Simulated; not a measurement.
According to DFT-r²SCAN+D4 with PAW potentials, SnS in the orthorhombic phase (Pnma; Sn on 4c, S on 4c) relaxes to a = 11.411 Å, b = 3.959 Å, c = 4.527 Å. Sn has 3 nearest neighbours from 2.63 Å (trigonal pyramidal); S has 3 nearest neighbours from 2.63 Å (trigonal pyramidal). Its formation energy from the elements is -50 kJ/mol-atom, with no fitted shifts.

The Kohn–Sham gap is 1.20 eV (indirect). HSE06 on the same cell gives 1.39 eV. Gap from r²SCAN+D4 with spin–orbit coupling: 1.18 eV. Electrons at the band edge weigh 0.21, 0.24, 0.51 mₑ (principal values). The hole mass is 0.30, 0.50, 3.9 mₑ (principal values).

The elastic constants imply a Debye temperature near 210 K. Without the LO–TO term the highest mode at Γ lies at 295 cm⁻¹. Bader charges are Sn +1.02, S -1.02 e.

Measured, for comparison: gap (eV) 1.08 [compiled measured gap; temperature not stated; as given in Manish Kothakonda, Aaron D. Kaplan, Eric B. Isaacs et al., ACS Materials Au (2022), arXiv:2208.02841] against 1.20 (1.18 with spin–orbit coupling); HSE06 1.39. The calculation is for a static lattice.

The r²SCAN+D4 relaxation kept the symmetry of its start. The references are the lowest solids computed at this level, not always the standard phases. Scalar-relativistic: spin–orbit coupling is off unless named, which matters more the heavier the elements.

Potentials: the later of the program's two PAW sets.
